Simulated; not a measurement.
# NH (triplet): correlated methods under varied settings at distance N1–H2 = 1.626 Å

Aim: run NH (triplet) at one geometry under a spread of methods and options, and see what each costs and gives.

Method: the settings change from run to run; program: unnamed code, Gaussian basis.

16 further runs of the same task are left out: 1 for a known fault of the program, 12 that didn't finish, 3 set aside as unsound or not needed.

### 1 The geometry

The geometry derives from a PBE0/def2-TZVP stationary point (not a proven minimum). One bond is set to the value named and the two fragments are kept rigid.

2 atoms, charge 0, spin multiplicity 3.

Atoms are counted from 1 here; the program's logs count them from 0.

No contacts short enough for the rule that draws bonds.

### 2 CCSD on ROHF/aug-cc-pVDZ

in.yaml reads:

```yaml
crystal:
  periodic: [false, false, false]
  atoms:
    - {symbol: N, position_ang: [0.000000, 0.000000, 0.000000]}
    - {symbol: H, position_ang: [0.000000, 0.000000, 1.626000]}
basis:
  gaussian: {orbitals: aug-cc-pVDZ}
magnetization: {spin_polarized: false, initial_magnetization: 2}
correlation: {method: ccsd, electrons: outside_noble_gas}
scf: {omitted_lower_state_checks: [cluster_reference]}
```

The run is started by

```bash
> dft run in.yaml --threads 1 --pin off --events-out ev --progress --plain --max-ram 2393MiB
```

What it wrote, shortened:

```text
Functional definition: HF
  name "HF"
  cite "Fock, Z. Phys. 61, 126 (1930) doi:10.1007/BF01340294"
  parent pbe
[...]
313 factors; integrals over basis functions are off by at most 1.3e-3 eV
[...]
mean field -1492.85394309 eV, -54.8613705159 hartree, gradient 1.8e-6 eV, S^2 2.000000; 0 other end points of the search recorded, 0 dependent functions left out
1 core orbitals not correlated: weight in the atoms' cores, before any rotation towards them, 1.000 or more for the frozen orbitals, at most 0.000 for the correlated occupied ones
reference -1492.85394309 eV, -54.8613705159 hartree; 4, 2 occupied and 27, 29 virtual orbitals, 313 factors
second order -3.49841381 eV of doubles, -0.12624935 eV of singles
cycle   1  -4.15536040 eV  change   -5.3e-1 eV  update   7.4e-2
[...]
cycle  14  -4.55566599 eV  change    1.2e-7 eV  update   1.6e-6
Total energy: -1497.40960908 eV, -55.0287881531 hartree
Checks for a lower state left out: cluster_reference
```

It took 0.54 s on 1 thread of Arm Neoverse N1, shared host.

From the report: correlation -4.5557 eV; T1 0.051; largest double amplitude 0.12.

### 3 NEVPT2(6,6)/aug-cc-pVDZ

in.yaml reads:

```yaml
crystal:
  periodic: [false, false, false]
  atoms:
    - {symbol: N, position_ang: [0.000000, 0.000000, 0.000000]}
    - {symbol: H, position_ang: [0.000000, 0.000000, 1.626000]}
basis:
  gaussian: {orbitals: aug-cc-pVDZ}
magnetization: {spin_polarized: false, initial_magnetization: 2}
correlation: {method: sc_nevpt2, electrons: outside_noble_gas, active_space: {window: {electrons: 6, orbitals: 6}, states: [{multiplicity: 3, weights: [1, 1, 0.5, 1]}]}}
```

The command is unchanged.

What it wrote, shortened:

```text
Functional definition: HF
  name "HF"
  cite "Fock, Z. Phys. 61, 126 (1930) doi:10.1007/BF01340294"
  parent pbe
[...]
510 factors; integrals over basis functions are off by at most 2.3e-7 eV
[...]
mean field -1492.85394405 eV, -54.8613705510 hartree, gradient 1.8e-6 eV, S^2 2.000000; 0 other end points of the search recorded, 0 dependent functions left out
reference -1492.85394405 eV, -54.8613705510 hartree; 5, 3 occupied and 27, 29 virtual orbitals, 510 factors
state -1494.83931334 eV, -54.9343315268 hartree
state -1490.88928264 eV, -54.7891705759 hartree
state -1490.78300394 eV, -54.7852649057 hartree
state -1490.20323958 eV, -54.7639589584 hartree
state -1494.83931334 eV, -54.9343315268 hartree; corrected -1496.95879094 eV, -55.0122208919 hartree
state -1490.88928264 eV, -54.7891705759 hartree; corrected -1493.26637416 eV, -54.8765270780 hartree
state -1490.78300394 eV, -54.7852649057 hartree; corrected -1493.24205624 eV, -54.8756334109 hartree
state -1490.20323958 eV, -54.7639589584 hartree; corrected -1492.00686531 eV, -54.8302409814 hartree
Total energy: -1493.95801672 eV, -54.9019444734 hartree
```

Wall time 1.3 s (1 thread of Arm Neoverse N1, shared host).

From the report: 208 determinants; active occupations (of the averaged states) 1.98, 1.25, 1.23, 1.13, 0.40, 0.01.

### 4 CCSDT on ROHF/aug-cc-pVDZ

in.yaml reads:

```yaml
crystal:
  periodic: [false, false, false]
  atoms:
    - {symbol: N, position_ang: [0.000000, 0.000000, 0.000000]}
    - {symbol: H, position_ang: [0.000000, 0.000000, 1.626000]}
basis:
  gaussian: {orbitals: aug-cc-pVDZ}
magnetization: {spin_polarized: false, initial_magnetization: 2}
correlation: {method: ccsdt, electrons: outside_noble_gas, diis_vectors: 2}
```

Launched as before.

What it wrote, shortened:

```text
Functional definition: HF
  name "HF"
  cite "Fock, Z. Phys. 61, 126 (1930) doi:10.1007/BF01340294"
  parent pbe
[...]
510 factors; integrals over basis functions are off by at most 2.3e-7 eV
[...]
mean field -1492.85394405 eV, -54.8613705510 hartree, gradient 1.8e-6 eV, S^2 2.000000; 1 other end points of the search recorded, 0 dependent functions left out
[...]
determinant -1492.85394405 eV, -54.8613705510 hartree, with singles and doubles -1497.39541741 eV, -55.0282666189 hartree
determinant -1490.16868242 eV, -54.7626890063 hartree, with singles and doubles -1493.89427160 eV, -54.8996018832 hartree
determinant -1492.74873774 eV, -54.8575042906 hartree, with singles and doubles -1497.38988346 eV, -55.0280632498 hartree
determinant -1492.74873774 eV, -54.8575042906 hartree, with singles and doubles -1497.40743404 eV, -55.0287082216 hartree
determinant -1492.85394405 eV, -54.8613705510 hartree, with singles and doubles -1497.40961528 eV, -55.0287883809 hartree
unrestricted determinant -1493.93014026 eV, -54.9009200322 hartree, S^2 2.5949
1 core orbitals not correlated: weight in the atoms' cores, before any rotation towards them, 1.000 or more for the frozen orbitals, at most 0.000 for the correlated occupied ones
reference -1492.85394405 eV, -54.8613705510 hartree; 4, 2 occupied and 27, 29 virtual orbitals, 510 factors
second order -3.49842318 eV of doubles, -0.12624928 eV of singles
cycle   1  -4.15536124 eV  change   -5.3e-1 eV  update   7.9e-2
[...]
cycle  47  -4.73403964 eV  change   -1.2e-7 eV  update   1.6e-7
Total energy: -1497.58798369 eV, -55.0353432988 hartree
```

It took 7 s on 1 thread of Arm Neoverse N1, shared host.

From the report: correlation -4.7340 eV; T1 0.049; largest double amplitude 0.13.

### 5 CCSDT(Q)/B on ROHF/aug-cc-pVDZ

Edit in.yaml of step 4 so:

```diff
@@ -8,2 +8,3 @@
 magnetization: {spin_polarized: false, initial_magnetization: 2}
-correlation: {method: ccsdt, electrons: outside_noble_gas, diis_vectors: 2}
+correlation: {method: ccsdt_q_b, electrons: outside_noble_gas, diis_vectors: 4}
+accuracy: high
```

Launched as before.

What it wrote, shortened:

```text
Functional definition: HF
  name "HF"
  cite "Fock, Z. Phys. 61, 126 (1930) doi:10.1007/BF01340294"
  parent pbe
[...]
554 factors; integrals over basis functions are off by at most 3.5e-9 eV
[...]
mean field -1492.85394406 eV, -54.8613705515 hartree, gradient 2.4e-8 eV, S^2 2.000000; 1 other end points of the search recorded, 0 dependent functions left out
[...]
determinant -1492.85394406 eV, -54.8613705515 hartree, with singles and doubles -1497.39541594 eV, -55.0282665649 hartree
determinant -1490.16868244 eV, -54.7626890072 hartree, with singles and doubles -1493.89427164 eV, -54.8996018848 hartree
determinant -1492.74873774 eV, -54.8575042905 hartree, with singles and doubles -1497.38988504 eV, -55.0280633079 hartree
determinant -1492.74873774 eV, -54.8575042905 hartree, with singles and doubles -1497.40743376 eV, -55.0287082113 hartree
determinant -1492.85394406 eV, -54.8613705515 hartree, with singles and doubles -1497.40961508 eV, -55.0287883737 hartree
unrestricted determinant -1493.93014027 eV, -54.9009200328 hartree, S^2 2.5949
1 core orbitals not correlated: weight in the atoms' cores, before any rotation towards them, 1.000 or more for the frozen orbitals, at most 0.000 for the correlated occupied ones
reference -1492.85394406 eV, -54.8613705515 hartree; 4, 2 occupied and 27, 29 virtual orbitals, 554 factors
second order -3.49842319 eV of doubles, -0.12624928 eV of singles
cycle   1  -4.15536117 eV  change   -5.3e-1 eV  update   7.9e-2
[...]
cycle  45  -4.73404002 eV  change  -1.8e-10 eV  update  1.8e-10
perturbative correction -0.01010715 eV, -0.0003714310 hartree
Total energy: -1497.59809123 eV, -55.0357147443 hartree
```

Wall time 11 s (1 thread of Arm Neoverse N1, shared host).

From the report: correlation -4.7441 eV; T1 0.049; largest double amplitude 0.13.

### 6 The runs in one table

Where basis and cores are those of an earlier FCI/aug-cc-pVDZ run (-1497.5985 eV), and the state is the same kind, the miss against it is given.

| level | correlated | functions | energy (eV) | from FCI (meV) | time |
| --- | --- | --- | --- | --- | --- |
| CCSD on ROHF/aug-cc-pVDZ | outside noble gas | 32 | -1497.4096 | 188.9 | 0.54 s |
| NEVPT2(6,6)/aug-cc-pVDZ (mean of several states) | outside noble gas | 32 | -1493.9580 |  | 1.3 s |
| CCSDT on ROHF/aug-cc-pVDZ | outside noble gas | 32 | -1497.5880 | 10.5 | 7 s |
| CCSDT(Q)/B on ROHF/aug-cc-pVDZ | outside noble gas | 32 | -1497.5981 | 0.4 | 11 s |

### 7 Outcome

| quantity | value |
| --- | --- |
| runs | 4 |
| quickest | CCSD on ROHF/aug-cc-pVDZ, 0.54 s |
| slowest | CCSDT(Q)/B on ROHF/aug-cc-pVDZ, 11 s |

What this shows: Total energies in different bases, with other cores or another treatment of relativity can't be set against each other. CCSDT(Q)/B on ROHF/aug-cc-pVDZ took 20 times as long as CCSD on ROHF/aug-cc-pVDZ; the jobs differ in more than the method. Among the correlated runs with a miss given, it spans +0 to +189 meV.
